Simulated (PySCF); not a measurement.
# CHF3S (trifluoromethanethiol): B2PLYP/6-31G(d) (spherical functions)

What is the vertical ionisation energy of CHF3S (trifluoromethanethiol) at B2PLYP/6-31G* (spherical functions)? The job is set up through a Python script.

Program for the calculation: PySCF 2.14.0.

### Step 1. Starting point

CHF3S has 6 atoms, charge 0, and is taken as a singlet. As SMILES, `FC(F)(F)S`. Geometry: relaxed at PBE0-D4/def2-TZVP.

Bond lengths: F1–C2 1.331 Å, C2–F3 1.333 Å, C2–F4 1.333 Å, C2–S5 1.805 Å, S5–H6 1.343 Å. Angles: F1–C2–F3 108.2°, F1–C2–F4 108.2°, F1–C2–S5 108.0°, F3–C2–F4 106.9°, F3–C2–S5 112.7°, F4–C2–S5 112.7°, C2–S5–H6 93.2°.

### Step 2. A single-point energy at B2PLYP/6-31G(d) (spherical functions)

The input, mol.xyz:

```xyz
6
CHF3S
F      0.555700    -0.904600     1.298300
C      0.126100    -0.394900     0.146500
F     -0.982300    -1.045000    -0.208500
F      1.041700    -0.649700    -0.788400
S     -0.150000     1.372100     0.387100
H     -0.549200     1.558100    -0.881200
```

The input, calc.py:

```python
from pyscf import gto, dft, mp

mol = gto.M(
    atom='mol.xyz',
    basis='6-31g*',
    max_memory=1860,
    verbose=4,
    charge=0,
    spin=0,
)

calc0 = dft.RKS(mol)
calc0.xc = '0.53*HF + 0.47*B88, 0.73*LYP'
calc0.grids.level = 4
calc0.conv_tol = 1e-10
calc0.kernel()
if not calc0.converged:
    calc0 = calc0.newton().run(calc0.mo_coeff, calc0.mo_occ)

pt = mp.MP2(calc0, frozen=9).run()
energy = calc0.e_tot + 0.27 * pt.e_corr
print('PT2 part  %.8f' % (0.27 * pt.e_corr))
print('E(%s) = %.9f' % ('B2PLYP', energy))
```

Launch:

```sh
$ OMP_NUM_THREADS=1 python calc.py
```

Standard output:

```text
PySCF version 2.14.0

[INPUT] num. atoms = 6
[INPUT] num. electrons = 50
[INPUT] charge = 0
[INPUT] spin (= nelec alpha-beta = 2S) = 0
[INPUT] symmetry False subgroup None
[INPUT] Mole.unit = angstrom
[INPUT] Symbol           X                Y                Z      unit          X                Y                Z       unit  Magmom
[INPUT]  1 F      0.555700000000  -0.904600000000   1.298300000000 AA    1.050120807421  -1.709446252282   2.453431427523 Bohr   0.0
[INPUT]  2 C      0.126100000000  -0.394900000000   0.146500000000 AA    0.238294464308  -0.746252846591   0.276844877249 Bohr   0.0
[INPUT]  3 F     -0.982300000000  -1.045000000000  -0.208500000000 AA   -1.856277972160  -1.974763800170  -0.394007896972 Bohr   0.0
[INPUT]  4 F      1.041700000000  -0.649700000000  -0.788400000000 AA    1.968527703959  -1.227755063130  -1.489860076607 Bohr   0.0
[INPUT]  5 S     -0.150000000000   1.372100000000   0.387100000000 AA   -0.283458918685   2.592893215516   0.731512982819 Bohr   0.0
[INPUT]  6 H     -0.549200000000   1.558100000000  -0.881200000000 AA   -1.037837587611   2.944382274685  -1.665226660967 Bohr   0.0

nuclear repulsion = 252.710836972443
number of shells = 34
number of NR pGTOs = 163
number of NR cGTOs = 76
basis = 6-31g*
ecp = {}

******** <class 'pyscf.dft.rks.RKS'> ********
method = RKS
initial guess = minao
damping factor = 0
level_shift factor = 0
DIIS = <class 'pyscf.scf.diis.CDIIS'>
diis_start_cycle = 1
diis_space = 8
diis_damp = 0
SCF conv_tol = 1e-10
SCF conv_tol_grad = None
SCF max_cycles = 50
direct_scf = True
direct_scf_tol = 1e-13
XC library pyscf.dft.libxc version 7.0.0
    S. Lehtola, C. Steigemann, M. J.T. Oliveira, and M. A.L. Marques.,  SoftwareX 7, 1–5 (2018)
XC functionals = 0.53*HF + 0.47*B88, 0.73*LYP
    A. D. Becke.,  Phys. Rev. A 38, 3098 (1988)
    C. Lee, W. Yang, and R. G. Parr.,  Phys. Rev. B 37, 785 (1988)
    B. Miehlich, A. Savin, H. Stoll, and H. Preuss.,  Chem. Phys. Lett. 157, 200 (1989)
radial grids:
    Treutler-Ahlrichs [JCP 102, 346 (1995); DOI:10.1063/1.469408] (M4) radial grids

becke partition: Becke, JCP 88, 2547 (1988); DOI:10.1063/1.454033
pruning grids: <function nwchem_prune>
grids dens level: 4
symmetrized grids: False
atomic radii adjust function: <function treutler_atomic_radii_adjust>
small_rho_cutoff = 0
Set gradient conv threshold to 1e-05
Initial guess from minao.
tot grids = 159520
init E= -736.420290794207
  HOMO = -0.302947504386104  LUMO = 0.0228902289229675  gap/eV = 8.86650
cycle= 1 E= -735.556140095308  delta_E= 0.864  |g|= 0.95  |ddm|= 2.41
  HOMO = -0.350279693367824  LUMO = -0.00241405634094249  gap/eV = 9.46591
cycle= 2 E= -735.535800278007  delta_E= 0.0203  |g|= 1.08  |ddm|= 1.19
  HOMO = -0.337505427355612  LUMO = 0.0452104872088301  gap/eV = 10.41423
cycle= 3 E= -735.731103236845  delta_E= -0.195  |g|= 0.0328  |ddm|= 0.621
  HOMO = -0.340419841890535  LUMO = 0.0478665819699415  gap/eV = 10.56581
cycle= 4 E= -735.731424579916  delta_E= -0.000321  |g|= 0.0137  |ddm|= 0.0556
  HOMO = -0.338224940357798  LUMO = 0.0495534151737811  gap/eV = 10.55199
cycle= 5 E= -735.731479666239  delta_E= -5.51e-05  |g|= 0.00294  |ddm|= 0.0205
  HOMO = -0.338871430780224  LUMO = 0.0491596178031619  gap/eV = 10.55886
cycle= 6 E= -735.73148192396  delta_E= -2.26e-06  |g|= 0.000897  |ddm|= 0.0042
  HOMO = -0.338846488930196  LUMO = 0.049149940414936  gap/eV = 10.55792
cycle= 7 E= -735.731482148704  delta_E= -2.25e-07  |g|= 0.00025  |ddm|= 0.00134
  HOMO = -0.338814275115497  LUMO = 0.0491709979569035  gap/eV = 10.55762
cycle= 8 E= -735.731482160841  delta_E= -1.21e-08  |g|= 8.94e-05  |ddm|= 0.000284
  HOMO = -0.338821985521077  LUMO = 0.049167983342302  gap/eV = 10.55774
cycle= 9 E= -735.731482162516  delta_E= -1.68e-09  |g|= 1.6e-05  |ddm|= 9.03e-05
  HOMO = -0.3388247707476  LUMO = 0.0491669098782737  gap/eV = 10.55779
cycle= 10 E= -735.731482162586  delta_E= -6.99e-11  |g|= 3.3e-06  |ddm|= 2.48e-05
  HOMO = -0.33882342482551  LUMO = 0.0491679125239264  gap/eV = 10.55778
Extra cycle  E= -735.731482162588  delta_E= -1.59e-12  |g|= 1.72e-06  |ddm|= 7.16e-06
converged SCF energy = -735.731482162588

******** <class 'pyscf.mp.mp2.RMP2'> ********
nocc = 16, nmo = 67
frozen orbitals 9
E(RMP2) = -736.643463864603  E_corr = -0.911981702014634
E(SCS-RMP2) = -736.606705374618  E_corr = -0.875223212029637
E_corr(same-spin) = -0.252870958139912
E_corr(oppo-spin) = -0.659110743874722
PT2 part  -0.24623506
E(B2PLYP) = -735.977717222
```

Wall time 11 s (1 thread of Arm Neoverse V1, shared host); peak memory 0.38 GiB.

### Step 3. The doublet cation, same level

The input, run.py:

```python
from pyscf import gto, dft, mp

mol = gto.M(
    atom=[
    ('F', (0.555700, -0.904600, 1.298300)),
    ('C', (0.126100, -0.394900, 0.146500)),
    ('F', (-0.982300, -1.045000, -0.208500)),
    ('F', (1.041700, -0.649700, -0.788400)),
    ('S', (-0.150000, 1.372100, 0.387100)),
    ('H', (-0.549200, 1.558100, -0.881200)),
],
    max_memory=1860,
    spin=1,
    verbose=3,
    charge=1,
    basis='6-31g*',
)

myscf = dft.UKS(mol)
myscf.xc = '0.53*HF + 0.47*B88, 0.73*LYP'
myscf.conv_tol = 1e-10
myscf.grids.level = 4
myscf.kernel()
if not myscf.converged:
    myscf = myscf.newton().run(myscf.mo_coeff, myscf.mo_occ)

pt = mp.MP2(myscf, frozen=9).run()
etot = myscf.e_tot + 0.27 * pt.e_corr
print('PT2 part  %.8f' % (0.27 * pt.e_corr))
print('E(%s) = %.9f' % ('B2PLYP', etot))
```

Launch:

```sh
$ OMP_NUM_THREADS=1 python run.py
```

Standard output:

```text
WARN: HOMO -0.302947504386103 >= LUMO -0.302947504386105

converged SCF energy = -735.346746182391  <S^2> = 0.7564138  2S+1 = 2.0064035
E(UMP2) = -736.243276006938  E_corr = -0.896529824547218
E(SCS-UMP2) = -736.207011312236  E_corr = -0.860265129844963
PT2 part  -0.24206305
E(B2PLYP) = -735.588809235
```

Wall time 23 s (1 thread of Arm Neoverse V1, shared host); peak memory 0.4 GiB.

### Step 4. Summary of results

At B2PLYP/6-31G* (spherical functions), 9 core orbitals frozen:

```
                                                                quantity          value
                                             singlet CHF3S: total energy  -735.97772 Eh
                                 singlet CHF3S: dipole moment (SCF part)         1.45 D
                        singlet CHF3S: HOMO energy (SCF part's orbitals)       -9.22 eV
                        singlet CHF3S: LUMO energy (SCF part's orbitals)        1.34 eV
                      singlet CHF3S: HOMO–LUMO gap (SCF part's orbitals)       10.56 eV
                                            doublet cation: total energy  -735.58881 Eh
doublet cation: HOMO energy (SCF part's orbitals) (highest over α and β)      -19.23 eV
 doublet cation: LUMO energy (SCF part's orbitals) (lowest over α and β)      -11.71 eV
                                                    doublet cation: ⟨S²⟩          0.756
                      vertical ionisation energy (to the doublet cation)      10.583 eV
```

In words: The vertical ionisation energy comes to 10.58 eV (244 kcal/mol). The negative HOMO energy of the first species, 9.22 eV, lies 1.36 eV below that difference. Mulliken charges (singlet CHF3S) run from -0.32 on F1 to +0.85 on C2. Mulliken charges (doublet cation) run from -0.26 on F1 to +0.86 on C2.
